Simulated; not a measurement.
# SiCP (doublet): PBE, BLYP, r2SCAN, B97M-V, PBE0, B3LYP, wB97M-V over vertical spin and charge gaps, def2-QZVPP

Aim: run SiCP (doublet) with these functionals over vertical spin and charge gaps, and hold them against the top wave-function level at the same points.

Computed with an electronic-structure code, Gaussian basis. Level: def2-QZVPP, all electrons in the functionals.

To be run: PBE, BLYP, r2SCAN, B97M-V, PBE0, B3LYP, wB97M-V, at charge 0, doublet; charge 0, quartet; charge 1, singlet; charge 1, triplet.

2 further runs of the same task are left out: 2 set aside as unsound or not needed.

### 1 The geometry

The geometry is a PBE0/def2-TZVP stationary point (not a proven minimum).

3 atoms, charge 0, spin multiplicity 2.

Atoms are counted from 1 here; the program's logs count them from 0.

Bond lengths: P1–C2 1.580 Å, C2–Si3 1.754 Å. Angles: P1–C2–Si3 180.0°.

No dispersion term is added; B97M-V, wB97M-V hold VV10 nonlocal correlation. B3LYP takes the VWN-RPA correlation.

The geometry shown and the zero of energy belong to the point charge 0, doublet. The yardstick, UCCSD(T), and other wave-function levels (R restricted, U unrestricted, valence and pair active spaces) come from earlier runs.

### 2 PBE, charge 0, doublet

Input file in.yaml:

```yaml
crystal:
  periodic: [false, false, false]
  atoms:
    - {symbol: P, position_ang: [0.000000, 0.000000, -1.637933]}
    - {symbol: C, position_ang: [0.000000, 0.000000, -0.058233]}
    - {symbol: Si, position_ang: [0.000000, 0.000000, 1.696167]}
basis:
  gaussian: {orbitals: "def2-QZVPP.json"}
magnetization: {spin_polarized: true, initial_magnetization: 1}
hamiltonian: {xc: {name: PBE}}
output: {orbitals: {seedname: orbitals}}
```

On the command line:

```sh
$ dft run in.yaml --threads 1 --pin off --events-out ev --progress --plain --max-ram 2393MiB
```

What it wrote, shortened:

```text
Functional definition: PBE
  name "PBE"
  cite "Perdew, Burke & Ernzerhof, Phys. Rev. Lett. 77, 3865 (1996) doi:10.1103/PhysRevLett.77.3865"
  parent pbe
[...]
862 factors; their error is unknown
[...]
mean field -18192.01870503 eV, -668.5443564166 hartree, gradient 2.9e-5 eV, S^2 0.761206; 4 other end points of the search recorded, 0 dependent functions left out
reference -18192.01873936 eV, -668.5443576784 hartree; 18, 17 occupied and 179, 180 virtual orbitals, 862 factors
Total energy: -18192.01873936 eV, -668.5443576784 hartree
```

Wall time 16 s (1 thread of Arm Neoverse V1, shared host); peak memory 0.39 GiB.

From the report: ⟨S²⟩ of the determinant 0.761 (pure doublet: 0.75).

### 3 PBE, charge 0, quartet

in.yaml: that of step 2 with these lines changed.

```diff
@@ -8,3 +8,3 @@
   gaussian: {orbitals: "def2-QZVPP.json"}
-magnetization: {spin_polarized: true, initial_magnetization: 1}
+magnetization: {spin_polarized: true, initial_magnetization: 3}
 hamiltonian: {xc: {name: PBE}}
```

Launched as before.

What it wrote, shortened:

```text
Functional definition: PBE
  name "PBE"
  cite "Perdew, Burke & Ernzerhof, Phys. Rev. Lett. 77, 3865 (1996) doi:10.1103/PhysRevLett.77.3865"
  parent pbe
[...]
862 factors; their error is unknown
[...]
mean field -18190.01517901 eV, -668.4707281937 hartree, gradient 4.6e-5 eV, S^2 3.778839; 4 other end points of the search recorded, 0 dependent functions left out
reference -18190.01521672 eV, -668.4707295794 hartree; 19, 16 occupied and 178, 181 virtual orbitals, 862 factors
Total energy: -18190.01521672 eV, -668.4707295794 hartree
```

Wall time 16 s (1 thread of Arm Neoverse V1, shared host); peak memory 0.4 GiB.

From the report: ⟨S²⟩ of the determinant 3.779 (pure quartet: 3.75).

From charge 0, doublet: +193.3 kJ/mol.

### 4 PBE, charge 1, singlet

in.yaml: that of step 3 with these lines changed.

```diff
@@ -8,3 +8,4 @@
   gaussian: {orbitals: "def2-QZVPP.json"}
-magnetization: {spin_polarized: true, initial_magnetization: 3}
+total_charge: 1
+magnetization: {spin_polarized: true, initial_magnetization: 0}
 hamiltonian: {xc: {name: PBE}}
```

Same command.

What it wrote, shortened:

```text
Functional definition: PBE
  name "PBE"
  cite "Perdew, Burke & Ernzerhof, Phys. Rev. Lett. 77, 3865 (1996) doi:10.1103/PhysRevLett.77.3865"
  parent pbe
[...]
862 factors; their error is unknown
[...]
mean field -18184.60153015 eV, -668.2717802673 hartree, gradient 6.6e-5 eV, S^2 0.000000; 0 other end points of the search recorded, 0 dependent functions left out
reference -18184.60156698 eV, -668.2717816207 hartree; 17, 17 occupied and 180, 180 virtual orbitals, 862 factors
Total energy: -18184.60156698 eV, -668.2717816207 hartree
```

Wall time 6 s (1 thread of Arm Neoverse V1, shared host).

From the report: ⟨S²⟩ of the determinant 0.000 (pure singlet: 0.00).

From charge 0, doublet: +715.6 kJ/mol.

### 5 PBE, charge 1, triplet

in.yaml: that of step 4 with these lines changed.

```diff
@@ -9,3 +9,3 @@
 total_charge: 1
-magnetization: {spin_polarized: true, initial_magnetization: 0}
+magnetization: {spin_polarized: true, initial_magnetization: 2}
 hamiltonian: {xc: {name: PBE}}
```

Launched as before.

What it wrote, shortened:

```text
Functional definition: PBE
  name "PBE"
  cite "Perdew, Burke & Ernzerhof, Phys. Rev. Lett. 77, 3865 (1996) doi:10.1103/PhysRevLett.77.3865"
  parent pbe
[...]
862 factors; their error is unknown
[...]
mean field -18182.18673809 eV, -668.1830382961 hartree, gradient 1.5e-5 eV, S^2 2.016473; 11 other end points of the search recorded, 0 dependent functions left out
reference -18182.18677946 eV, -668.1830398165 hartree; 18, 16 occupied and 179, 181 virtual orbitals, 862 factors
Total energy: -18182.18677946 eV, -668.1830398165 hartree
```

It took 32 s on 1 thread of Arm Neoverse V1, shared host; peak memory 0.46 GiB.

From the report: ⟨S²⟩ of the determinant 2.016 (pure triplet: 2.00).

From charge 0, doublet: +948.6 kJ/mol.

### 6 BLYP, charge 0, doublet

in.yaml: that of step 5 with these lines changed.

```diff
@@ -8,5 +8,3 @@
   gaussian: {orbitals: "def2-QZVPP.json"}
-total_charge: 1
-magnetization: {spin_polarized: true, initial_magnetization: 2}
-hamiltonian: {xc: {name: PBE}}
-output: {orbitals: {seedname: orbitals}}
+magnetization: {spin_polarized: true, initial_magnetization: 1}
+hamiltonian: {xc: {name: BLYP}}
```

Launched as before.

What it wrote, shortened:

```text
Functional definition: BLYP
  name "BLYP"
  cite "Becke, Phys. Rev. A 38, 3098 (1988) doi:10.1103/PhysRevA.38.3098"
  cite "Lee, Yang & Parr, Phys. Rev. B 37, 785 (1988) doi:10.1103/PhysRevB.37.785"
[...]
862 factors; their error is unknown
[...]
mean field -18201.72095234 eV, -668.9009074290 hartree, gradient 6.9e-5 eV, S^2 0.758484; 4 other end points of the search recorded, 0 dependent functions left out
reference -18201.72121894 eV, -668.9009172264 hartree; 18, 17 occupied and 179, 180 virtual orbitals, 862 factors
Total energy: -18201.72121894 eV, -668.9009172264 hartree
```

It took 19 s on 1 thread of Arm Neoverse V1, shared host; peak memory 0.39 GiB.

From the report: ⟨S²⟩ of the determinant 0.758 (pure doublet: 0.75).

### 7 BLYP, charge 0, quartet

in.yaml: that of step 6 with these lines changed.

```diff
@@ -8,3 +8,3 @@
   gaussian: {orbitals: "def2-QZVPP.json"}
-magnetization: {spin_polarized: true, initial_magnetization: 1}
+magnetization: {spin_polarized: true, initial_magnetization: 3}
 hamiltonian: {xc: {name: BLYP}}
```

Launched as before.

What it wrote, shortened:

```text
Functional definition: BLYP
  name "BLYP"
  cite "Becke, Phys. Rev. A 38, 3098 (1988) doi:10.1103/PhysRevA.38.3098"
  cite "Lee, Yang & Parr, Phys. Rev. B 37, 785 (1988) doi:10.1103/PhysRevB.37.785"
[...]
862 factors; their error is unknown
[...]
mean field -18199.48126562 eV, -668.8186004600 hartree, gradient 1.7e-5 eV, S^2 3.770567; 4 other end points of the search recorded, 0 dependent functions left out
reference -18199.48153732 eV, -668.8186104448 hartree; 19, 16 occupied and 178, 181 virtual orbitals, 862 factors
Total energy: -18199.48153732 eV, -668.8186104448 hartree
```

It took 17 s on 1 thread of Arm Neoverse V1, shared host; peak memory 0.4 GiB.

From the report: ⟨S²⟩ of the determinant 3.771 (pure quartet: 3.75).

From charge 0, doublet: +216.1 kJ/mol.

### 8 BLYP, charge 1, singlet

in.yaml: that of step 7 with these lines changed.

```diff
@@ -8,3 +8,4 @@
   gaussian: {orbitals: "def2-QZVPP.json"}
-magnetization: {spin_polarized: true, initial_magnetization: 3}
+total_charge: 1
+magnetization: {spin_polarized: true, initial_magnetization: 0}
 hamiltonian: {xc: {name: BLYP}}
```

Same command.

What it wrote, shortened:

```text
Functional definition: BLYP
  name "BLYP"
  cite "Becke, Phys. Rev. A 38, 3098 (1988) doi:10.1103/PhysRevA.38.3098"
  cite "Lee, Yang & Parr, Phys. Rev. B 37, 785 (1988) doi:10.1103/PhysRevB.37.785"
[...]
862 factors; their error is unknown
[...]
mean field -18194.53991924 eV, -668.6370093299 hartree, gradient 1.2e-5 eV, S^2 0.000000; 0 other end points of the search recorded, 0 dependent functions left out
reference -18194.54020163 eV, -668.6370197076 hartree; 17, 17 occupied and 180, 180 virtual orbitals, 862 factors
Total energy: -18194.54020163 eV, -668.6370197076 hartree
```

It took 7 s on 1 thread of Arm Neoverse V1, shared host.

From the report: ⟨S²⟩ of the determinant 0.000 (pure singlet: 0.00).

From charge 0, doublet: +692.9 kJ/mol.

### 9 BLYP, charge 1, triplet

in.yaml: that of step 8 with these lines changed.

```diff
@@ -9,3 +9,3 @@
 total_charge: 1
-magnetization: {spin_polarized: true, initial_magnetization: 0}
+magnetization: {spin_polarized: true, initial_magnetization: 2}
 hamiltonian: {xc: {name: BLYP}}
```

The command is unchanged.

What it wrote, shortened:

```text
Functional definition: BLYP
  name "BLYP"
  cite "Becke, Phys. Rev. A 38, 3098 (1988) doi:10.1103/PhysRevA.38.3098"
  cite "Lee, Yang & Parr, Phys. Rev. B 37, 785 (1988) doi:10.1103/PhysRevB.37.785"
[...]
862 factors; their error is unknown
[...]
mean field -18191.96313843 eV, -668.5423143820 hartree, gradient 6.9e-6 eV, S^2 2.011573; 11 other end points of the search recorded, 0 dependent functions left out
reference -18191.96342273 eV, -668.5423248295 hartree; 18, 16 occupied and 179, 181 virtual orbitals, 862 factors
Total energy: -18191.96342273 eV, -668.5423248295 hartree
```

Wall time 47 s (1 thread of Arm Neoverse V1, shared host); peak memory 0.51 GiB.

From the report: ⟨S²⟩ of the determinant 2.012 (pure triplet: 2.00).

From charge 0, doublet: +941.5 kJ/mol.

### 10 r2SCAN, charge 0, doublet

in.yaml: that of step 9 with these lines changed.

```diff
@@ -8,4 +8,3 @@
   gaussian: {orbitals: "def2-QZVPP.json"}
-total_charge: 1
-magnetization: {spin_polarized: true, initial_magnetization: 2}
-hamiltonian: {xc: {name: BLYP}}
+magnetization: {spin_polarized: true, initial_magnetization: 1}
+hamiltonian: {xc: {name: r2SCAN}}
```

The command is unchanged.

What it wrote, shortened:

```text
Functional definition: r2SCAN
  name "r2SCAN"
  cite "Furness, Kaplan, Ning, Perdew & Sun, J. Phys. Chem. Lett. 11, 8208 (2020) doi:10.1021/acs.jpclett.0c02405"
  cite "Furness, Kaplan, Ning, Perdew & Sun, J. Phys. Chem. Lett. 11, 9248 (2020) doi:10.1021/acs.jpclett.0c03077"
  parent r2scan
[...]
862 factors; their error is unknown
[...]
mean field -18199.31961991 eV, -668.8126600897 hartree, gradient 2.4e-5 eV, S^2 0.778916; 4 other end points of the search recorded, 0 dependent functions left out
reference -18199.31963507 eV, -668.8126606470 hartree; 18, 17 occupied and 179, 180 virtual orbitals, 862 factors
Total energy: -18199.31963507 eV, -668.8126606470 hartree
```

It took 27 s on 1 thread of Arm Neoverse V1, shared host; peak memory 0.41 GiB.

From the report: ⟨S²⟩ of the determinant 0.779 (pure doublet: 0.75).

### 11 r2SCAN, charge 0, quartet

in.yaml: that of step 10 with these lines changed.

```diff
@@ -8,3 +8,3 @@
   gaussian: {orbitals: "def2-QZVPP.json"}
-magnetization: {spin_polarized: true, initial_magnetization: 1}
+magnetization: {spin_polarized: true, initial_magnetization: 3}
 hamiltonian: {xc: {name: r2SCAN}}
```

Same command.

What it wrote, shortened:

```text
Functional definition: r2SCAN
  name "r2SCAN"
  cite "Furness, Kaplan, Ning, Perdew & Sun, J. Phys. Chem. Lett. 11, 8208 (2020) doi:10.1021/acs.jpclett.0c02405"
  cite "Furness, Kaplan, Ning, Perdew & Sun, J. Phys. Chem. Lett. 11, 9248 (2020) doi:10.1021/acs.jpclett.0c03077"
  parent r2scan
[...]
862 factors; their error is unknown
[...]
mean field -18197.49578581 eV, -668.7456354229 hartree, gradient 8.4e-5 eV, S^2 3.820182; 4 other end points of the search recorded, 0 dependent functions left out
reference -18197.49580180 eV, -668.7456360104 hartree; 19, 16 occupied and 178, 181 virtual orbitals, 862 factors
Total energy: -18197.49580180 eV, -668.7456360104 hartree
```

Run time: 54 s. Hardware: 1 thread of Arm Neoverse V1, shared host; peak memory 0.49 GiB.

From the report: ⟨S²⟩ of the determinant 3.820 (pure quartet: 3.75).

From charge 0, doublet: +176.0 kJ/mol.

### 12 r2SCAN, charge 1, singlet

in.yaml: that of step 11 with these lines changed.

```diff
@@ -8,3 +8,4 @@
   gaussian: {orbitals: "def2-QZVPP.json"}
-magnetization: {spin_polarized: true, initial_magnetization: 3}
+total_charge: 1
+magnetization: {spin_polarized: true, initial_magnetization: 0}
 hamiltonian: {xc: {name: r2SCAN}}
```

Same command.

What it wrote, shortened:

```text
Functional definition: r2SCAN
  name "r2SCAN"
  cite "Furness, Kaplan, Ning, Perdew & Sun, J. Phys. Chem. Lett. 11, 8208 (2020) doi:10.1021/acs.jpclett.0c02405"
  cite "Furness, Kaplan, Ning, Perdew & Sun, J. Phys. Chem. Lett. 11, 9248 (2020) doi:10.1021/acs.jpclett.0c03077"
  parent r2scan
[...]
862 factors; their error is unknown
[...]
mean field -18191.74334529 eV, -668.5342371330 hartree, gradient 2.5e-5 eV, S^2 0.000000; 2 other end points of the search recorded, 0 dependent functions left out
reference -18191.74336022 eV, -668.5342376815 hartree; 17, 17 occupied and 180, 180 virtual orbitals, 862 factors
Total energy: -18191.74336022 eV, -668.5342376815 hartree
```

It took 16 s on 1 thread of Arm Neoverse V1, shared host; peak memory 0.28 GiB.

From the report: ⟨S²⟩ of the determinant 0.000 (pure singlet: 0.00).

From charge 0, doublet: +731.0 kJ/mol.

### 13 r2SCAN, charge 1, triplet

in.yaml: that of step 12 with these lines changed.

```diff
@@ -9,3 +9,3 @@
 total_charge: 1
-magnetization: {spin_polarized: true, initial_magnetization: 0}
+magnetization: {spin_polarized: true, initial_magnetization: 2}
 hamiltonian: {xc: {name: r2SCAN}}
```

Same command.

What it wrote, shortened:

```text
Functional definition: r2SCAN
  name "r2SCAN"
  cite "Furness, Kaplan, Ning, Perdew & Sun, J. Phys. Chem. Lett. 11, 8208 (2020) doi:10.1021/acs.jpclett.0c02405"
  cite "Furness, Kaplan, Ning, Perdew & Sun, J. Phys. Chem. Lett. 11, 9248 (2020) doi:10.1021/acs.jpclett.0c03077"
  parent r2scan
[...]
862 factors; their error is unknown
[...]
mean field -18189.47390350 eV, -668.4508366855 hartree, gradient 6.2e-6 eV, S^2 2.035856; 11 other end points of the search recorded, 0 dependent functions left out
reference -18189.47392028 eV, -668.4508373019 hartree; 18, 16 occupied and 179, 181 virtual orbitals, 862 factors
Total energy: -18189.47392028 eV, -668.4508373019 hartree
```

Wall time 83 s (1 thread of Arm Neoverse V1, shared host); peak memory 0.56 GiB.

From the report: ⟨S²⟩ of the determinant 2.036 (pure triplet: 2.00).

From charge 0, doublet: +950.0 kJ/mol.

### 14 B97M-V, charge 0, doublet

in.yaml: that of step 13 with these lines changed.

```diff
@@ -8,4 +8,3 @@
   gaussian: {orbitals: "def2-QZVPP.json"}
-total_charge: 1
-magnetization: {spin_polarized: true, initial_magnetization: 2}
-hamiltonian: {xc: {name: r2SCAN}}
+magnetization: {spin_polarized: true, initial_magnetization: 1}
+hamiltonian: {xc: {name: B97M-V}}
```

Launched as before.

What it wrote, shortened:

```text
Functional definition: B97M-V
  name "B97M-V"
  cite "Mardirossian & Head-Gordon, J. Chem. Phys. 142, 074111 (2015) doi:10.1063/1.4907719"
  cite "Becke, J. Chem. Phys. 107, 8554 (1997) doi:10.1063/1.475007"
  cite "Vydrov & Van Voorhis, J. Chem. Phys. 133, 244103 (2010) doi:10.1063/1.3521275"
  # Of w^i u^j: cxij and so on, Table III.
[...]
  gx(w, u) = cx00 + cx01*u + cx02*u^2 + (cx10 + cx11*u)*w
[...]
  gos(w, u) = cos00 + cos01*u + cos03*u^3 + cos10*w + cos32*w^3*u^2
[...]
      + integral(e_c_pw_mod_opposite_spin*gos(b97_w_opposite, b97_u_opposite)) + vv10(b, c)
862 factors; their error is unknown
[...]
mean field -18197.08152431 eV, -668.7304115936 hartree, gradient 5.0e-5 eV, S^2 0.765432; 1 other end points of the search recorded, 0 dependent functions left out
reference -18197.08157375 eV, -668.7304134106 hartree; 18, 17 occupied and 179, 180 virtual orbitals, 862 factors
Total energy: -18197.08157375 eV, -668.7304134106 hartree
```

Wall time 32 s (1 thread of Arm Neoverse V1, shared host); peak memory 0.47 GiB.

From the report: ⟨S²⟩ of the determinant 0.765 (pure doublet: 0.75).

### 15 B97M-V, charge 0, quartet

in.yaml: that of step 14 with these lines changed.

```diff
@@ -8,3 +8,3 @@
   gaussian: {orbitals: "def2-QZVPP.json"}
-magnetization: {spin_polarized: true, initial_magnetization: 1}
+magnetization: {spin_polarized: true, initial_magnetization: 3}
 hamiltonian: {xc: {name: B97M-V}}
```

The command is unchanged.

What it wrote, shortened:

```text
Functional definition: B97M-V
  name "B97M-V"
  cite "Mardirossian & Head-Gordon, J. Chem. Phys. 142, 074111 (2015) doi:10.1063/1.4907719"
  cite "Becke, J. Chem. Phys. 107, 8554 (1997) doi:10.1063/1.475007"
  cite "Vydrov & Van Voorhis, J. Chem. Phys. 133, 244103 (2010) doi:10.1063/1.3521275"
  # Of w^i u^j: cxij and so on, Table III.
[...]
  gx(w, u) = cx00 + cx01*u + cx02*u^2 + (cx10 + cx11*u)*w
[...]
  gos(w, u) = cos00 + cos01*u + cos03*u^3 + cos10*w + cos32*w^3*u^2
[...]
      + integral(e_c_pw_mod_opposite_spin*gos(b97_w_opposite, b97_u_opposite)) + vv10(b, c)
862 factors; their error is unknown
[...]
mean field -18194.94124221 eV, -668.6517576771 hartree, gradient 7.0e-5 eV, S^2 3.790067; 5 other end points of the search recorded, 0 dependent functions left out
reference -18194.94129426 eV, -668.6517595899 hartree; 19, 16 occupied and 178, 181 virtual orbitals, 862 factors
Total energy: -18194.94129426 eV, -668.6517595899 hartree
```

Wall time 88 s (1 thread of Arm Neoverse V1, shared host); peak memory 0.55 GiB.

From the report: ⟨S²⟩ of the determinant 3.790 (pure quartet: 3.75).

From charge 0, doublet: +206.5 kJ/mol.

### 16 B97M-V, charge 1, singlet

in.yaml: that of step 15 with these lines changed.

```diff
@@ -8,3 +8,4 @@
   gaussian: {orbitals: "def2-QZVPP.json"}
-magnetization: {spin_polarized: true, initial_magnetization: 3}
+total_charge: 1
+magnetization: {spin_polarized: true, initial_magnetization: 0}
 hamiltonian: {xc: {name: B97M-V}}
```

The command is unchanged.

What it wrote, shortened:

```text
Functional definition: B97M-V
  name "B97M-V"
  cite "Mardirossian & Head-Gordon, J. Chem. Phys. 142, 074111 (2015) doi:10.1063/1.4907719"
  cite "Becke, J. Chem. Phys. 107, 8554 (1997) doi:10.1063/1.475007"
  cite "Vydrov & Van Voorhis, J. Chem. Phys. 133, 244103 (2010) doi:10.1063/1.3521275"
  # Of w^i u^j: cxij and so on, Table III.
[...]
  gx(w, u) = cx00 + cx01*u + cx02*u^2 + (cx10 + cx11*u)*w
[...]
  gos(w, u) = cos00 + cos01*u + cos03*u^3 + cos10*w + cos32*w^3*u^2
[...]
      + integral(e_c_pw_mod_opposite_spin*gos(b97_w_opposite, b97_u_opposite)) + vv10(b, c)
862 factors; their error is unknown
[...]
mean field -18189.67545489 eV, -668.4582435623 hartree, gradient 5.8e-6 eV, S^2 0.000000; 1 other end points of the search recorded, 0 dependent functions left out
reference -18189.67550875 eV, -668.4582455416 hartree; 17, 17 occupied and 180, 180 virtual orbitals, 862 factors
Total energy: -18189.67550875 eV, -668.4582455416 hartree
```

Run time: 22 s. Hardware: 1 thread of Arm Neoverse V1, shared host; peak memory 0.34 GiB.

From the report: ⟨S²⟩ of the determinant 0.000 (pure singlet: 0.00).

From charge 0, doublet: +714.6 kJ/mol.

### 17 B97M-V, charge 1, triplet

in.yaml: that of step 16 with these lines changed.

```diff
@@ -9,3 +9,3 @@
 total_charge: 1
-magnetization: {spin_polarized: true, initial_magnetization: 0}
+magnetization: {spin_polarized: true, initial_magnetization: 2}
 hamiltonian: {xc: {name: B97M-V}}
```

Same command.

What it wrote, shortened:

```text
Functional definition: B97M-V
  name "B97M-V"
  cite "Mardirossian & Head-Gordon, J. Chem. Phys. 142, 074111 (2015) doi:10.1063/1.4907719"
  cite "Becke, J. Chem. Phys. 107, 8554 (1997) doi:10.1063/1.475007"
  cite "Vydrov & Van Voorhis, J. Chem. Phys. 133, 244103 (2010) doi:10.1063/1.3521275"
  # Of w^i u^j: cxij and so on, Table III.
[...]
  gx(w, u) = cx00 + cx01*u + cx02*u^2 + (cx10 + cx11*u)*w
[...]
  gos(w, u) = cos00 + cos01*u + cos03*u^3 + cos10*w + cos32*w^3*u^2
[...]
      + integral(e_c_pw_mod_opposite_spin*gos(b97_w_opposite, b97_u_opposite)) + vv10(b, c)
862 factors; their error is unknown
[...]
mean field -18187.10354730 eV, -668.3637277017 hartree, gradient 1.4e-5 eV, S^2 2.024216; 11 other end points of the search recorded, 0 dependent functions left out
reference -18187.10360653 eV, -668.3637298785 hartree; 18, 16 occupied and 179, 181 virtual orbitals, 862 factors
Total energy: -18187.10360653 eV, -668.3637298785 hartree
```

Wall time 2.1 min (1 thread of Arm Neoverse V1, shared host); peak memory 0.63 GiB.

From the report: ⟨S²⟩ of the determinant 2.024 (pure triplet: 2.00).

From charge 0, doublet: +962.7 kJ/mol.

### 18 PBE0, charge 0, doublet

in.yaml: that of step 17 with these lines changed.

```diff
@@ -8,4 +8,4 @@
   gaussian: {orbitals: "def2-QZVPP.json"}
-total_charge: 1
-magnetization: {spin_polarized: true, initial_magnetization: 2}
-hamiltonian: {xc: {name: B97M-V}}
+magnetization: {spin_polarized: true, initial_magnetization: 1}
+hamiltonian: {xc: {name: PBE0}}
+output: {orbitals: {seedname: orbitals}}
```

Same command.

What it wrote, shortened:

```text
Functional definition: PBE0
  name "PBE0"
  cite "Adamo & Barone, J. Chem. Phys. 110, 6158 (1999) doi:10.1063/1.478522"
  cite "Perdew, Burke & Ernzerhof, Phys. Rev. Lett. 77, 3865 (1996) doi:10.1103/PhysRevLett.77.3865"
  parent pbe
[...]
914 factors; their error is unknown
[...]
mean field -18193.18614306 eV, -668.5872589728 hartree, gradient 4.6e-5 eV, S^2 0.780126; 4 other end points of the search recorded, 0 dependent functions left out
reference -18193.18616894 eV, -668.5872599241 hartree; 18, 17 occupied and 179, 180 virtual orbitals, 914 factors
Total energy: -18193.18616894 eV, -668.5872599241 hartree
```

It took 18 s on 1 thread of Arm Neoverse V1, shared host; peak memory 0.44 GiB.

From the report: ⟨S²⟩ of the determinant 0.780 (pure doublet: 0.75).

(Continued in part 2 of 2.)
